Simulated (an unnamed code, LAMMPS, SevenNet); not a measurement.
**Bulk modulus B0 of rock-salt NaBr: levels of theory against measurement**

Reference value: 22.6 GPa (measured, 4 K, zero-point motion not removed; as tabulated in Doll and Stoll (1998), arXiv:cond-mat/9801031).

| level (code) | value (GPa) | cell (Å³/atom) |
|---|---|---|
| ionic model catlow1977 (shell model, LAMMPS) | 24.5 | 25.43 |
| SevenNet-l3i5 | 19.2 | 27.54 |
| LDA (unnamed code) | 26.5 | 24.20 |
| PBE (unnamed code) | ? | 27.49 |
| PBEsol (unnamed code) | ? | 26.03 |
| r²SCAN (unnamed code) | 22.4 | 26.30 |
| HSE06 (unnamed code) | 20.4 | 26.89 |
| PBE0 (unnamed code) | 20.6 | 26.82 |
| Hartree–Fock (unnamed code) | ? | 29.19 |

**Question.** Some entries are withheld; supply them.

**Answer.** 
- PBE (unnamed code), value (GPa): 19.4
- PBEsol (unnamed code), value (GPa): 21.5
- Hartree–Fock (unnamed code), value (GPa): 17.5

Differences against the reference: ionic model catlow1977 +8.4 %, SevenNet-l3i5 -15.0 %, LDA +17.3 %, PBE -14.2 %, PBEsol -4.9 %, r²SCAN -0.9 %, HSE06 -9.7 %, PBE0 -8.8 %, Hartree–Fock -23 %.

Once the reference is moved by up to 5.3 % (a margin picked here for doubts on the reference and the settings, and for temperature and zero-point motion) and values within 1.7 % count as equal, the nearest can be r²SCAN (-0.9 %), PBEsol (-4.9 %) or ionic model catlow1977 (+8.4 %). By the same margin the farthest can be Hartree–Fock (-23 %) or LDA (+17.3 %).

The measured value isn't corrected to a static lattice, so vibrations enter the comparison.  Each level is taken at its own relaxed cell. Cutoffs and k meshes differ between the levels. The unnamed code's density-functional and Hartree–Fock values are scalar-relativistic unless marked +SOC, with PAW data made under PBE.

Empirical potentials (ionic model catlow1977) are fitted to chosen data: where that held the value shown, agreement is built in, and what lay outside the fit can be far off. Machine-learned potentials (SevenNet-l3i5) are trained on DFT data: a solid inside that data is no test of them.

Differences are worked out from the printed values.
